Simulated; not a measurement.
System: chalcopyrite AgAlSe2. Method: r²SCAN (PAW).

Settings: plane-wave cutoff 560 eV, 8×8×8 k mesh, Fermi–Dirac smearing 0.01 eV, no spin polarisation, scalar-relativistic PAW data made under PBE.

Cell (relaxed at this level):

```cif
data_Ag2Al2Se4
_chemical_formula_sum 'Al2 Ag2 Se4'
_space_group_name_H-M_alt 'P 1'
_space_group_IT_number 1
_cell_length_a 6.91942
_cell_length_b 6.91942
_cell_length_c 6.91942
_cell_angle_alpha 128.585
_cell_angle_beta 128.585
_cell_angle_gamma 75.679
loop_
_space_group_symop_operation_xyz
  'x, y, z'
loop_
_atom_site_label
_atom_site_type_symbol
_atom_site_fract_x
_atom_site_fract_y
_atom_site_fract_z
_atom_site_occupancy
Al1 Al 0.50000 0.50000 0.00000 1
Al2 Al 0.25000 0.75000 0.50000 1
Ag1 Ag 0.00000 0.00000 0.00000 1
Ag2 Ag 0.75000 0.25000 0.50000 1
Se1 Se 0.87500 0.83752 0.46252 1
Se2 Se 0.16248 0.62500 0.03748 1
Se3 Se 0.37500 0.41248 0.53748 1
Se4 Se 0.58752 0.12500 0.96252 1
```

Problem. Estimate the bulk modulus B0, band gap and pressure derivative B′ of the bulk modulus that the calculation returns.

Solution. 
- bulk modulus B0 = 58.9 GPa
- band gap = 1.79 eV
- pressure derivative B′ of the bulk modulus = 4.6

Measured, for comparison: band gap 2.55 eV (temperature not stated, no zero-point or thermal correction, direct or pseudo-direct at Γ; as tabulated in Ghosh et al. (2024), arXiv:2401.16805).

Note: the bulk modulus comes from volumes at which shape and atoms were relaxed.

Spin–orbit coupling is not included.

The result took about 40 core-minutes (a rough figure).
